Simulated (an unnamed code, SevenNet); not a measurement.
For rock-salt NaBr, the machine-learned potential SevenNet-l3i5 (trained on PBE and PBE+U data) gives:

* **lattice parameter a**: 6.040 Å
* **bulk modulus**: 19.2 GPa

What does Hartree–Fock (unnamed code, PAW) give for the same quantities?


- lattice constant a: 6.158 Å (goes up by 2.0 %)
- bulk modulus: 17.5 GPa (shrinks by 8.9 %)

For comparison: lattice constant a 5.926 Å (measured, low temperature, zero-point motion not removed; as tabulated in Doll and Stoll (1998), arXiv:cond-mat/9801031); bulk modulus 22.6 GPa (measured, 4 K, zero-point motion not removed; as tabulated in Doll and Stoll (1998), arXiv:cond-mat/9801031).

Changes are worked out from the printed values.

Unless a cell is named, each level is at its own relaxed cell (SevenNet-l3i5 27.54, Hartree–Fock 29.19 Å³/atom).

The unnamed code's density-functional and Hartree–Fock values are scalar-relativistic unless marked +SOC, with PAW data made under PBE.
